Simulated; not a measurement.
## Property card for Au

Au (fcc (Cu type), Fm-3m), a = 4.1574 Å, b = 4.1574 Å, c = 4.1574 Å, α = 90.00°, β = 90.00°, γ = 90.00°; the cell used has 1 atom.

Space group Fm-3m (No. 225), fcc (Cu type); conventional cell a = b = c = 4.1574 Å, α = β = γ = 90.00°.

Method: DFT-PBE with PAW potentials. The cell and atoms are relaxed at this level. Other levels are named where they apply.

**Cell and energy**

```
Item                  Result
---------------  -----------
Volume per atom     17.96 Å³
Density          18.21 g/cm³
```

**Electronic structure**

```
Quantity                                                                     Value
------------------------------------  --------------------------------------------
Electronic character                                             metallic (no gap)
Density of states at the Fermi level  0.29 states/eV per atom (mean over ±0.08 eV)
```

Measured values beside these (the calculation is for a static lattice, so differences also hold thermal and zero-point effects unless the basis says static lattice):

| quantity | measured | PBE | basis and source |
|---|---|---|---|
| a (Å) | 4.062 | 4.157 | static lattice; 0 K; static lattice: zero-point anharmonic expansion removed; as given in Daniel Mejia-Rodriguez, S. B. Trickey, Physical review. B. (2018), arXiv:1807.09216 |

The PBE relaxation kept the symmetry of its start. Spin–orbit coupling is left out wherever it is not named.

Potentials: the earlier of the program's two PAW sets.
